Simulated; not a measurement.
# NaC (quartet): wave-function methods side by side at distance C1–Na2 = 3.643 Å, cc-pVTZ, part 2 of 2

Gaussian basis; cc-pVTZ, core rule «outside noble gas», up to 6 orbitals frozen. Earlier steps stand in the parts before.

## 8. CCSDT(Q) on UHF

in.yaml

```yaml
crystal:
  periodic: [false, false, false]
  atoms:
    - {symbol: C, position_ang: [0.000000, 0.000000, 0.000000]}
    - {symbol: Na, position_ang: [0.000000, 0.000000, 3.643000]}
basis:
  gaussian: {orbitals: cc-pVTZ}
magnetization: {spin_polarized: true, initial_magnetization: 3}
correlation: {method: ccsdt_q, electrons: outside_noble_gas}
```

Run with:

```
$ dft run in.yaml --threads 1 --pin off --events-out ev --progress --plain --max-ram 2393MiB
```

Output (excerpt; [...] marks lines left out):

```text
Functional definition: HF
  name "HF"
  cite "Fock, Z. Phys. 61, 126 (1930) doi:10.1007/BF01340294"
  parent pbe
[...]
684 factors; integrals over basis functions are off by at most 1.9e-7 eV
[...]
mean field -5430.10132817 eV, -199.5525431554 hartree, gradient 2.1e-6 eV, S^2 3.760294; 20 other end points of the search recorded, 0 dependent functions left out
determinant -5430.10132817 eV, -199.5525431554 hartree, with singles and doubles -5432.87115386 eV, -199.6543323719 hartree
determinant -5429.94166387 eV, -199.5466756006 hartree, with singles and doubles -5432.39562050 eV, -199.6368568434 hartree
determinant -5428.82104883 eV, -199.5054937574 hartree, with singles and doubles -5431.84152233 eV, -199.6164941112 hartree
determinant -5428.07898277 eV, -199.4782233326 hartree, with singles and doubles -5430.52461437 eV, -199.5680986364 hartree
[...]
determinant -5427.24961399 eV, -199.4477445920 hartree, with singles and doubles -5429.94262730 eV, -199.5467110058 hartree
determinant -5430.10132817 eV, -199.5525431554 hartree, with singles and doubles -5432.87929673 eV, -199.6546316171 hartree
determinant -5429.94166387 eV, -199.5466756006 hartree, with singles and doubles -5432.34434528 eV, -199.6349725137 hartree
6 core orbitals not correlated: weight in the atoms' cores, before any rotation towards them, 1.000 or more for the frozen orbitals, at most 0.000 for the correlated occupied ones
reference -5430.10132817 eV, -199.5525431554 hartree; 4, 1 occupied and 54, 57 virtual orbitals, 684 factors
second order -2.01803345 eV of doubles, -0.00000000 eV of singles
cycle   1  -2.38952440 eV  change   -3.7e-1 eV  update   8.5e-2
[...]
cycle  29  -2.90398281 eV  change   -5.0e-9 eV  update   5.4e-8
perturbative correction -0.00574274 eV, -0.0002110420 hartree
Total energy: -5433.01105373 eV, -199.6594735974 hartree
```

Run time: 38 s. Hardware: 1 thread of Arm Neoverse V1, shared host; peak memory 0.35 GiB.

From the report: ⟨S²⟩ of the determinant 3.760 (pure quartet: 3.75); correlation -2.9097 eV; T1 0.160; largest double amplitude 0.05.

## 9. CASSCF and MRCISD+Q, 5 electrons in 5 orbitals

in.yaml

```yaml
crystal:
  periodic: [false, false, false]
  atoms:
    - {symbol: C, position_ang: [0.000000, 0.000000, 0.000000]}
    - {symbol: Na, position_ang: [0.000000, 0.000000, 3.643000]}
basis:
  gaussian: {orbitals: cc-pVTZ}
magnetization: {spin_polarized: false, initial_magnetization: 3}
correlation: {method: fic_mrcisd_q, electrons: outside_noble_gas, active_space: {window: {electrons: 5, orbitals: 5}}}
```

Same command.

Output (excerpt; [...] marks lines left out):

```text
Functional definition: HF
  name "HF"
  cite "Fock, Z. Phys. 61, 126 (1930) doi:10.1007/BF01340294"
  parent pbe
[...]
365 factors; integrals over basis functions are off by at most 1.5e-3 eV
[...]
mean field -5429.99054187 eV, -199.5484718340 hartree, gradient 7.8e-6 eV, S^2 3.750000; 15 other end points of the search recorded, 0 dependent functions left out
reference -5429.99054187 eV, -199.5484718340 hartree; 10, 7 occupied and 54, 57 virtual orbitals, 365 factors
state -5430.47203455 eV, -199.5661663637 hartree
contracted CI cycle   1: correlation 0.00000000 eV, 0.0000000000 hartree, residual 1.29e1 eV
contracted CI cycle   2: correlation -2.09119815 eV, -0.0768501145 hartree, residual 2.44e0 eV
contracted CI cycle   3: correlation -2.17623422 eV, -0.0799751323 hartree, residual 7.09e-1 eV
contracted CI cycle   4: correlation -2.18325969 eV, -0.0802333137 hartree, residual 1.51e-1 eV
contracted CI cycle   5: correlation -2.18371353 eV, -0.0802499919 hartree, residual 4.66e-2 eV
contracted CI cycle   6: correlation -2.18375727 eV, -0.0802515995 hartree, residual 1.47e-2 eV
contracted CI cycle   7: correlation -2.18376162 eV, -0.0802517592 hartree, residual 5.39e-3 eV
contracted CI cycle   8: correlation -2.18376211 eV, -0.0802517774 hartree, residual 1.66e-3 eV
contracted CI cycle   9: correlation -2.18376215 eV, -0.0802517789 hartree, residual 4.43e-4 eV
state -5430.47203455 eV, -199.5661663637 hartree; corrected -5432.75437772 eV, -199.6500409281 hartree
Total energy: -5432.75437772 eV, -199.6500409281 hartree
```

Run time: 4.7 s. Hardware: 1 thread of Arm Neoverse V1, shared host.

From the report: 11 determinants; active occupations 1.96, 1.00, 1.00, 1.00, 0.04.

## 10. CASSCF and NEVPT2, 5 electrons in 5 orbitals

in.yaml, as its differences from that of step 9:

```diff
@@ -8,2 +8,2 @@
 magnetization: {spin_polarized: false, initial_magnetization: 3}
-correlation: {method: fic_mrcisd_q, electrons: outside_noble_gas, active_space: {window: {electrons: 5, orbitals: 5}}}
+correlation: {method: sc_nevpt2, electrons: outside_noble_gas, active_space: {window: {electrons: 5, orbitals: 5}}}
```

Launched as before.

Output (excerpt; [...] marks lines left out):

```text
Functional definition: HF
  name "HF"
  cite "Fock, Z. Phys. 61, 126 (1930) doi:10.1007/BF01340294"
  parent pbe
[...]
365 factors; integrals over basis functions are off by at most 1.5e-3 eV
[...]
mean field -5429.99054187 eV, -199.5484718340 hartree, gradient 7.8e-6 eV, S^2 3.750000; 15 other end points of the search recorded, 0 dependent functions left out
reference -5429.99054187 eV, -199.5484718340 hartree; 10, 7 occupied and 54, 57 virtual orbitals, 365 factors
state -5430.47203455 eV, -199.5661663637 hartree
state -5430.47203455 eV, -199.5661663637 hartree; corrected -5432.28122161 eV, -199.6326527617 hartree
Total energy: -5432.28122161 eV, -199.6326527617 hartree
```

Run time: 4.3 s. Hardware: 1 thread of Arm Neoverse V1, shared host.

From the report: 11 determinants; active occupations 1.96, 1.00, 1.00, 1.00, 0.04.

## 11. Full CI

in.yaml, as its differences from that of step 10:

```diff
@@ -8,2 +8,2 @@
 magnetization: {spin_polarized: false, initial_magnetization: 3}
-correlation: {method: sc_nevpt2, electrons: outside_noble_gas, active_space: {window: {electrons: 5, orbitals: 5}}}
+correlation: {method: fci, electrons: outside_noble_gas}
```

Same command.

Output (excerpt; [...] marks lines left out):

```text
Functional definition: HF
  name "HF"
  cite "Fock, Z. Phys. 61, 126 (1930) doi:10.1007/BF01340294"
  parent pbe
[...]
684 factors; integrals over basis functions are off by at most 1.9e-7 eV
[...]
mean field -5429.99055021 eV, -199.5484721406 hartree, gradient 7.9e-6 eV, S^2 3.750000; 15 other end points of the search recorded, 0 dependent functions left out
[...]
determinant -5429.99055021 eV, -199.5484721406 hartree, with singles and doubles -5432.87030056 eV, -199.6543010138 hartree
determinant -5429.80702045 eV, -199.5417275463 hartree, with singles and doubles -5432.39411878 eV, -199.6368016561 hartree
determinant -5427.94705775 eV, -199.4733751778 hartree, with singles and doubles -5430.52729829 eV, -199.5681972684 hartree
determinant -5429.99055021 eV, -199.5484721406 hartree, with singles and doubles -5432.87795109 eV, -199.6545821655 hartree
determinant -5429.80702045 eV, -199.5417275463 hartree, with singles and doubles -5432.33798789 eV, -199.6347388841 hartree
6 core orbitals not correlated: weight in the atoms' cores, before any rotation towards them, 1.000 or more for the frozen orbitals, at most 0.000 for the correlated occupied ones
reference -5429.99055021 eV, -199.5484721406 hartree; 4, 1 occupied and 54, 57 virtual orbitals, 684 factors
state -5433.00908287 eV, -199.6594011695 hartree
Total energy: -5433.00908287 eV, -199.6594011695 hartree
```

Wall time 14 min (1 thread of Arm Neoverse V1, shared host); peak memory 1.2 GiB.

From the report: 6,150,380 determinants, symmetry A2.

## 12. How many determinants matter

Natural occupations of the FCI state about the gap (report; correlated orbitals 1 to 10): 1.930, 0.979, 0.979, 0.973, 0.047, 0.018, 0.018, 0.014, 0.007, 0.007. The count of effectively unpaired electrons, Σ n²(2 − n)², is 3.03; a single determinant of this spin has 3.

## 13. Misses and costs

The yardstick is full CI for this spin, exact in this basis with these frozen cores. Rows without a time are mean-field rows or come out of runs for another level: lower rungs of the coupled-cluster runs, CASSCF and MRCISD of the multireference runs, or the Hartree-Fock search.

Differences are taken before rounding.

```csv
method,energy from the lowest ROHF (meV),from FCI (meV),time
ROHF,0.0,+3018.5,
UHF,-110.8,+2907.8,
RMP2,-2158.4,+860.2,
UMP2,-2128.8,+889.7,
CISD,-2791.6,+226.9,3.9 s
RCCSD,-2888.3,+130.3,
UCCSD,-2888.7,+129.8,
RCCSD(T),-2981.9,+36.6,9 s
UCCSD(T),-2980.9,+37.7,8.5 s
BCCD(T),-2989.8,+28.7,9.5 s
RCCSDT,-3013.9,+4.6,
UCCSDT,-3014.8,+3.8,
RCCSDT(Q),-3019.2,-0.6,37 s
UCCSDT(Q),-3020.5,-2.0,38 s
CASSCF pair,-481.5,+2537.0,
NEVPT2 pair,-2290.7,+727.9,4.3 s
MRCISD pair,-2665.3,+353.3,
MRCISD+Q pair,-2763.8,+254.7,4.7 s
FCI,-3018.5,0,14 min
```

Among the levels timed on like hardware and quicker than the yardstick, those that no quicker one beats, quickest first: CISD (3.9 s, +226.9 meV); UCCSD(T) (8.5 s, +37.7 meV); RCCSD(T) (9 s, +36.6 meV); BCCD(T) (9.5 s, +28.7 meV); RCCSDT(Q) (37 s, -0.6 meV).

## 14. What came out

What follows sums up all 2 parts.

| quantity | value |
| --- | --- |
| FCI from the ROHF energy | -3.0185 eV |
| RMP2 from FCI | +860.2 meV |
| UMP2 from FCI | +889.7 meV |
| RCCSD from FCI | +130.3 meV |
| RCCSD(T) from FCI | +36.6 meV |
| UCCSD(T) from FCI | +37.7 meV |
| RCCSDT(Q) from FCI | -0.6 meV |
| UCCSDT(Q) from FCI | -2.0 meV |
| NEVPT2 pair from FCI | +727.9 meV |
| MRCISD+Q pair from FCI | +254.7 meV |
| levels within 1 kcal/mol (43 meV) | RCCSD(T), UCCSD(T), BCCD(T), RCCSDT, UCCSDT, RCCSDT(Q), UCCSDT(Q) |
| T1 diagnostic | 0.137 |
| effectively unpaired electrons | 3.03 |

**Reading.** RCCSD(T) lands +36.6 meV from the yardstick (1.2 % of the correlation energy). The occupations are near whole numbers, but T1 = 0.137 shows that the orbitals relax strongly. Of the multireference levels listed MRCISD+Q pair comes nearest in total energy (+254.7 meV), which doesn't show that its space is the better one. These misses are within one basis, not against nature; the frozen cores of restricted and unrestricted runs differ, which can shift their rows.

Levels on UHF freeze UHF's core orbitals, full CI those of ROHF, so the U rows can settle a little off it for that reason alone.

With open shells the CI space here admits some higher excitations, so it is larger than plain CISD.

For cost: RCCSDT(Q) gets within 0.6 meV in 37 s, where FCI took 14 min; the quickest level in the cost chart, CISD, takes 3.9 s and misses by 226.9 meV.
